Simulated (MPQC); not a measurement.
# One shape, several levels: C2H3N (acetonitrile)

Wanted: a comparison of 5 runs (HF/STO-3G, HF/3-21G, HF/def2-SVP, PBE0/def2-SVP, MP2/6-311+G**) of C2H3N (acetonitrile). 

The calculation is run with MPQC 2.3.1.

**What is known from experiment.**

The values are for the free molecule in the gas phase, and each $\pm$ is one standard deviation. The rotational lines were measured on low-pressure vapour in absorption cells [1][2].

For the main isotopologue, the ground-state constant $B_0$ is $9198.899134 \pm 0.000011$ MHz [1] or $9198.899167 \pm 0.000011$ MHz [2]. The two differ by three times the quoted error, which is immaterial for a calculation. The axial constant $A_0$ is 158099 MHz [2].

$B_0$ is averaged over zero-point motion, whereas an optimised geometry gives the equilibrium constant $B_e$. One part of the difference can be read from experiment: exciting the CCN bend $\nu_8$ raises $B$ by $27.530277 \pm 0.000049$ MHz [2]. As this mode is doubly degenerate, its zero-point motion alone lifts $B_0$ by about 28 MHz to first order. The other modes contribute too, so this is not the whole correction.

Isotopic substitution tests the geometry atom by atom. $B_0$ is 9194.349983 MHz for CH$_3$$^{13}$CN, 8933.309412 MHz for $^{13}$CH$_3$CN and 8922.038611 MHz for CH$_3$C$^{15}$N, all to better than 0.0001 MHz [1]. The nitrile carbon lies close to the centre of mass, so replacing it changes $B_0$ by only 4.55 MHz, against 265.59 MHz for the methyl carbon. The asymmetric top CH$_2$DCN has $A_0 = 121074.677 \pm 0.020$, $B_0 = 8759.19794 \pm 0.00023$ and $C_0 = 8608.54255 \pm 0.00024$ MHz, in Watson's S reduction [1].

The $^{14}$N quadrupole coupling $eQq$ along the symmetry axis is $-4.22324 \pm 0.0011$ MHz [1] or $-4.22308 \pm 0.0011$ MHz [2]. The fit in [1] relies on earlier hyperfine data, so the closeness of the two values should not be read as independent confirmation. To compare it with a computed field gradient, a value for the nuclear quadrupole moment must be chosen.

The bend $\nu_8$ lies at $365.024365 \pm 0.000009$ cm$^{-1}$ [2]. Its overtone is split into an $l=0$ level at $716.75042 \pm 0.00013$ cm$^{-1}$ and an $l=2$ level at $739.148225 \pm 0.000056$ cm$^{-1}$ [2]. A harmonic calculation places both at exactly twice the fundamental; the measured levels lie about 13 cm$^{-1}$ below and 9 cm$^{-1}$ above that point, so the splitting of 22.40 cm$^{-1}$ tests only an anharmonic treatment. The CC stretch $\nu_4$ at 920.290 cm$^{-1}$ and the CH$_3$ rock $\nu_7$ at 1041.855 cm$^{-1}$ are quoted from earlier work [2]. These two are anharmonic fundamentals, so computed harmonic frequencies should come out somewhat higher.

Sources

[1] "Rotational spectra of isotopic species of methyl cyanide, CH$_3$CN, in their ground vibrational states up to terahertz frequencies" (2009, arXiv:0910.3111)
[2] "Rotational spectroscopy as a tool to investigate interactions between vibrational polyads in symmetric top molecules: low-lying states $v_8 \le 2$ of methyl cyanide, CH$_3$CN" (2015, arXiv:1502.06867)

The runs below aren't set against these values.

## (1) The structure to begin with

The species is C2H3N (6 atoms), meant as a singlet with charge 0. As SMILES, `CC#N`. The coordinates come from a GFN2-xTB relaxation.

Bond lengths: C1–C2 1.437 Å, C2–N3 1.143 Å, C1–H4 1.089 Å, C1–H5 1.089 Å, C1–H6 1.089 Å. Angles: C1–C2–N3 179.6°, C2–C1–H4 109.5°, C2–C1–H5 109.5°, C2–C1–H6 109.6°, H4–C1–H5 109.5°, H4–C1–H6 109.4°, H5–C1–H6 109.4°.

## (2) Energy and gradient at HF/STO-3G (run 1)

job.in

```
% C2H3N
molecule<Molecule>: (
  symmetry = c1
  unit = angstrom
  { atoms geometry } = {
    C  [ -0.280950       0.335700      -0.213930 ]
    C  [ 0.548410      -0.651310       0.419770 ]
    N  [ 1.205860      -1.442250       0.917910 ]
    H  [ 0.124580       0.574640      -1.196260 ]
    H  [ -1.292060      -0.054560      -0.323570 ]
    H  [ -0.305840       1.237770       0.396080 ]
  }
)
basis<GaussianBasisSet>: (
  name = "STO-3G"
  molecule = $:molecule
  basisdir = "."
  puream = yes
)
mpqc: (
  checkpoint = no
  savestate = no
  restart = no
  do_energy = yes
  do_gradient = yes
  optimize = no
  mole<CLHF>: (
    molecule = $:molecule
    basis = $:basis
    total_charge = 0
    memory = 1000000000
    print_evals = yes
    print_npa = yes
    maxiter = 120
    value_accuracy = 1e-08
    guess_wavefunction<CLHF>: (
      molecule = $:molecule
      total_charge = 0
      memory = 1000000000
      value_accuracy = 1e-3
      basis<GaussianBasisSet>: (
        name = "STO-3G"
        molecule = $:molecule
      )
    )
  )
)
```

The basis set STO-3G is read from a file made from the Basis Set Exchange's data (not shown).

The run is started by

```sh
$ mpqc job.in > job.out
```

What it wrote:

```text
MPQC: Massively Parallel Quantum Chemistry
[...]
      CLSCF::init: total charge = 0
[...]
      nbasis = 18
[...]
      iter     1 energy = -129.9734489581 delta = 3.94618e-01
[...]
  LUMO is    12   A =   0.363827
  total scf energy = -130.2689696688
[...]
Value of the MolecularEnergy: -130.2689696688
  Gradient of the MolecularEnergy:
      1    0.0213661687
      2   -0.0258698755
      3    0.0161095178
      4   -0.0049610725
      5    0.0064505982
      6   -0.0036328480
      7   -0.0214784314
      8    0.0254114849
      9   -0.0164727358
     10    0.0028840754
     11   -0.0020004356
     12   -0.0000779366
[...]
      symmetry = c1
[...]
```

Wall time 0.18 s (1 thread of Arm Neoverse V1, shared host).

## (3) Energy and forces at HF/3-21G (run 2)

job.in

```
% C2H3N
molecule<Molecule>: (
   symmetry = c1
   unit = angstrom
   { atoms geometry } = {
      C  [ -0.280950 0.335700 -0.213930 ]
      C  [ 0.548410 -0.651310 0.419770 ]
      N  [ 1.205860 -1.442250 0.917910 ]
      H  [ 0.124580 0.574640 -1.196260 ]
      H  [ -1.292060 -0.054560 -0.323570 ]
      H  [ -0.305840 1.237770 0.396080 ]
   }
)
basis<GaussianBasisSet>: (
   name = "3-21G"
   molecule = $:molecule
   basisdir = "."
   puream = yes
)
mpqc: (
   checkpoint = no
   savestate = no
   restart = no
   do_energy = yes
   do_gradient = yes
   optimize = no
   mole<CLHF>: (
      molecule = $:molecule
      basis = $:basis
      total_charge = 0
      memory = 1000000000
      print_evals = yes
      print_npa = yes
      maxiter = 120
      value_accuracy = 1e-08
      guess_wavefunction<CLHF>: (
         molecule = $:molecule
         total_charge = 0
         memory = 1000000000
         value_accuracy = 1e-3
         basis<GaussianBasisSet>: (
            name = "STO-3G"
            molecule = $:molecule
         )
      )
   )
)
```

The basis set 3-21G is read from a file made from the Basis Set Exchange's data (not shown).

The run is started by

```sh
$ mpqc job.in > job.out
```

What it wrote:

```text
MPQC: Massively Parallel Quantum Chemistry
[...]
      CLSCF::init: total charge = 0
[...]
      nbasis = 18
[...]
      iter     1 energy = -129.9734489581 delta = 3.94618e-01
[...]
  LUMO is    12   A =   0.217778
  total scf energy = -131.1912640972
[...]
Value of the MolecularEnergy: -131.1912640972
  Gradient of the MolecularEnergy:
      1    0.0070751107
      2   -0.0088985154
      3    0.0051863173
      4   -0.0154373574
      5    0.0194041750
      6   -0.0113917400
      7    0.0062166038
      8   -0.0079806422
      9    0.0044743194
     10    0.0039561802
     11   -0.0008904461
     12   -0.0035940187
[...]
      symmetry = c1
[...]
```

It took 0.75 s on 1 thread of Arm Neoverse V1, shared host.

Runs 3 to 4 aren't shown in full; the table further down has their settings and results.

## (4) Energy and gradient at MP2/6-311+G(d,p) (run 5)

run.in

```
% C2H3N
molecule<Molecule>: (
   symmetry = c1
   unit = angstrom
   { atoms geometry } = {
      C  [ -0.280950       0.335700      -0.213930 ]
      C  [ 0.548410      -0.651310       0.419770 ]
      N  [ 1.205860      -1.442250       0.917910 ]
      H  [ 0.124580       0.574640      -1.196260 ]
      H  [ -1.292060      -0.054560      -0.323570 ]
      H  [ -0.305840       1.237770       0.396080 ]
   }
)
basis<GaussianBasisSet>: (
   name = "6-311+G**"
   molecule = $:molecule
   basisdir = "."
   puream = yes
)
mpqc: (
   checkpoint = no
   savestate = no
   restart = no
   do_energy = yes
   do_gradient = yes
   optimize = no
   mole<MBPT2>: (
      molecule = $:molecule
      basis = $:basis
      memory = 1000000000
      method = mp
      nfzc = 3
      reference<CLHF>: (
         molecule = $:molecule
         basis = $:basis
         total_charge = 0
         memory = 1000000000
         print_evals = yes
         maxiter = 120
         value_accuracy = 1e-08
         guess_wavefunction<ExtendedHuckelWfn>: (
            molecule = $:molecule
            total_charge = 0
            multiplicity = 1
            basis<GaussianBasisSet>: (
               name = "STO-3G"
               molecule = $:molecule
            )
         )
      )
   )
)
```

The basis set 6-311+G** is read from a file made from the Basis Set Exchange's data (not shown).

The run is started by

```sh
$ mpqc run.in > run.out
```

What it wrote:

```text
MPQC: Massively Parallel Quantum Chemistry
[...]
  CLSCF::init: total charge = 0
[...]
  nbasis = 84
[...]
  iter     1 energy = -130.8775681260 delta = 5.03414e-02
[...]
  LUMO is    12   A =   0.055360
  total scf energy = -131.9615759794
[...]
  MP2 correlation energy [au]:         -0.446914897659
  MP2 energy [au]:                   -132.408490877087
[...]
Value of the MolecularEnergy: -132.4084908771
  Gradient of the MolecularEnergy:
      1    0.0074533295
      2   -0.0091386440
      3    0.0055602749
      4    0.0283923876
      5   -0.0337432036
      6    0.0216331739
      7   -0.0395870558
      8    0.0473356151
      9   -0.0301278349
     10    0.0008098889
     11   -0.0014614863
     12    0.0016947906
[...]
        symmetry = c1
[...]
```

Run time: 65 s. Hardware: 1 thread of Arm Neoverse V1, shared host; peak memory 0.51 GiB.

## (5) The series

| run | level | starting guess | integration grid | energy (Eh) | HOMO energy (eV) | LUMO energy (eV) | HOMO–LUMO gap (eV) | wall time |
| --- | --- | --- | --- | --- | --- | --- | --- | --- |
| 1 | HF/STO-3G | STO-3G | – | -130.268970 | -11.16 | 9.90 | 21.06 | 0.18 s |
| 2 | HF/3-21G | STO-3G | – | -131.191264 | -12.55 | 5.93 | 18.47 | 0.75 s |
| 3 | HF/def2-SVP | huckel STO-3G | – | -131.825327 | -12.65 | 4.40 | 17.05 | 4.8 s |
| 4 | PBE0/def2-SVP | STO-3G | xfine | -132.491065 | -9.40 | 1.26 | 10.67 | 31 s |
| 5 | MP2/6-311+G** | huckel STO-3G | – | -132.408491 | -12.67 | 1.51 | 14.18 | 65 s |

## (6) Outcome

```
                                          quantity          value
                               run 5: total energy  -132.40849 Eh
        run 5: HOMO energy (Hartree–Fock orbitals)      -12.67 eV
        run 5: LUMO energy (Hartree–Fock orbitals)        1.51 eV
      run 5: HOMO–LUMO gap (Hartree–Fock orbitals)       14.18 eV
run 5: correlation energy (3 core orbitals frozen)     -446.9 mEh
                   run 5: largest force on an atom     3.531 eV/Å
```

In words: Over runs 1, 2, 3, 4 the HOMO–LUMO gap runs from 10.67 eV (PBE0/def2-SVP) to 21.06 eV (HF/STO-3G). The two ends differ in method and basis. In run 1 the basis is minimal, so the values are rough. All runs together took 1.7 min, the longest 65 s.
